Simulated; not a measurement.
In r²SCAN (plane waves, PAW), CsCl in the CsCl type structure (Pm-3m) relaxes to a = 4.140 Å. Cs has 8 nearest neighbours from 3.59 Å (cubic); Cl has 8 nearest neighbours from 3.59 Å (cubic). Its formation energy from the elements is -2.19 eV/atom, with no fitted shifts.

The Kohn–Sham gap is 5.91 eV (direct). The valence maximum lies at Γ and the conduction minimum at Γ. HSE06 on the same cell gives 6.53 eV. Gap from r²SCAN with spin–orbit coupling: 5.85 eV.

An equation-of-state fit gives a bulk modulus of 18.3 GPa. Bader charges are Cs +0.85, Cl -0.85 e.

Measured, for comparison: B₀ (GPa) 18.2 [room temperature; as given in arXiv:1605.08080] against 18.3; ΔH_f (eV/atom) -2.29 [room temperature; 298 K; as given in McBride, Gordon, Reno, NASA TM-4513 (1993)] against -2.19. The calculation is for a static lattice.

The cell was relaxed with r²SCAN under the symmetry of its start. The references are the lowest solids computed at this level, not always the standard phases (solids in place of the gases). Spin–orbit coupling is left out wherever it is not named.

Potentials: the later of the program's two PAW sets.
